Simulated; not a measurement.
Ge:
```yaml
crystal:
  lattice:
    - [0.00000, 2.88050, 2.88050]
    - [2.88050, 0.00000, 2.88050]
    - [2.88050, 2.88050, 0.00000]
  atoms:
    - { symbol: Ge, position: [0.50000, 0.50000, 0.50000] }
    - { symbol: Ge, position: [0.75000, 0.75000, 0.75000] }
```

Relaxed with PBE. Special points in fractions of this cell's reciprocal vectors: Γ (0.000, 0.000, 0.000); X (0.500, 0.000, 0.500); U (0.625, 0.250, 0.625); K (0.375, 0.375, 0.750); L (0.500, 0.500, 0.500); W (0.500, 0.250, 0.750).

**Question.** List the band energies nearest the Fermi level at these points for PBE (plane waves, PAW).

**Answer.** In eV from the Fermi level; about four levels below and three above (degenerate sets whole), none deeper than 8.9 eV; points with the same levels are listed once.

```
k                    below                above
-  -----------------------  -------------------
Γ                    -0.45       0.01 0.01 0.01
X  -8.68 -8.68 -2.88 -2.88  0.82 0.82 9.07 9.07
U        -8.11 -4.05 -2.46       1.20 3.98 6.89
L        -7.35 -1.31 -1.31       0.03 3.72 3.72
W  -8.60 -8.60 -3.64 -3.64  4.11 4.11 4.69 4.69
```

Space group Fd-3m (diamond). The cell was relaxed with PBE under the symmetry of its start. The measured gap is 0.79 eV (static lattice; measured zero-point renormalisation of 52 meV added back; as given in Anna Miglio, Véronique Brousseau-Couture, Emile Godbout et al., npj Computational Materials (2020), arXiv:2011.12765), which this level misses. The Fermi level of a semimetal is unsure by some 0.05 eV on such meshes. Spin–orbit coupling is left out wherever it is not named.

Potentials: the later of the program's two PAW sets.
